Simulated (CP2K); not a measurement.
# NF3 (nitrogen trifluoride): r2SCAN/TZV2P-MOLOPT-SCAN-GTH (core potential)

Wanted: a single-point energy of NF3 (nitrogen trifluoride). 

Program for the calculation: CP2K 2026.2.

### 1 Starting point

NF3: 4 atoms, total charge 0, spin state singlet. As SMILES, `FN(F)F`. The shape is that of a PBE0-D4/def2-TZVP optimisation.

Bond lengths: F1–N2 1.360 Å, N2–F3 1.360 Å, N2–F4 1.360 Å. Angles: F1–N2–F3 102.1°, F1–N2–F4 102.1°, F3–N2–F4 102.1°.

### 2 The energy at r2SCAN/TZV2P-MOLOPT-SCAN-GTH (core potential)

molecule.xyz

```xyz
4

F      0.614010     0.000340     1.066930
N      0.353420    -0.074150    -0.266250
F     -0.636280    -1.006490    -0.312240
F     -0.331150     1.080310    -0.488440
```

gas.inp

```
&GLOBAL
    PROJECT_NAME gas
    RUN_TYPE ENERGY
    PRINT_LEVEL MEDIUM
&END GLOBAL
&FORCE_EVAL
    METHOD Quickstep
    &DFT
        BASIS_SET_FILE_NAME BASIS_MOLOPT_UZH
        POTENTIAL_FILE_NAME POTENTIAL_UZH
        &QS
            METHOD GPW
            EPS_DEFAULT 1.0E-10
        &END QS
        ! real-space grids
        &MGRID
            CUTOFF 550
            REL_CUTOFF 50
            NGRIDS 4
        &END MGRID
        &POISSON
            PERIODIC NONE
            POISSON_SOLVER MULTIPOLE
        &END POISSON
        ! self-consistent field
        &SCF
            SCF_GUESS ATOMIC
            EPS_SCF 1.0E-06
            MAX_SCF 100
            ADDED_MOS 3
            &DIAGONALIZATION
                ALGORITHM STANDARD
            &END DIAGONALIZATION
            &MIXING
                METHOD DIRECT_P_MIXING
                ALPHA 0.4
            &END MIXING
        &END SCF
        &XC
            &XC_FUNCTIONAL
                &MGGA_X_R2SCAN
                &END MGGA_X_R2SCAN
                &MGGA_C_R2SCAN
                &END MGGA_C_R2SCAN
            &END XC_FUNCTIONAL
        &END XC
        ! extra output
        &PRINT
            &MOMENTS
                PERIODIC F
                REFERENCE COM
                MAX_MOMENT 1
            &END MOMENTS
            &MO ON
                ENERGIES T
                OCCUPATION_NUMBERS T
                NDIGITS 6
                &EACH
                    QS_SCF 0
                &END EACH
                ADD_LAST NUMERIC
            &END MO
            &HIRSHFELD OFF
            &END HIRSHFELD
        &END PRINT
    &END DFT
    &SUBSYS
        ! box in angstrom
        &CELL
            ABC 8.3 9.1 8.6
            PERIODIC NONE
        &END CELL
        &TOPOLOGY
            COORD_FILE_NAME molecule.xyz
            COORD_FILE_FORMAT XYZ
            &CENTER_COORDINATES
            &END CENTER_COORDINATES
        &END TOPOLOGY
        &KIND F
            BASIS_SET TZV2P-MOLOPT-SCAN-GTH-q7
            POTENTIAL GTH-SCAN-q7
        &END KIND
        &KIND N
            BASIS_SET TZV2P-MOLOPT-SCAN-GTH-q5
            POTENTIAL GTH-SCAN-q5
        &END KIND
    &END SUBSYS
&END FORCE_EVAL
```

On the command line:

```
$ OMP_NUM_THREADS=1 cp2k.psmp -i gas.inp > gas.out 2>&1
```

Q: Predict the results. Wanted: total energy; dipole moment; HOMO energy; LUMO energy; HOMO–LUMO gap.

**Answer.** As computed:

Level: r2SCAN/TZV2P-MOLOPT-SCAN-GTH (core potential).

```
     quantity         value
 total energy  -82.37898 Eh
dipole moment        0.11 D
  HOMO energy      -8.73 eV
  LUMO energy      -0.44 eV
HOMO–LUMO gap       8.29 eV
```

What this shows: The measured dipole moment is 0.23 D (NIST CCCBDB); the computed value is 0.12 D (51 %) too low.

**Sources of the measured values.**

From NIST CCCBDB, for the gas: dipole moment 0.23 D.

Cost: the CP2K run behind this (4 atoms in its input) took 21 s on one thread of Arm Neoverse V2. The host was shared with other jobs, which can slow a run.
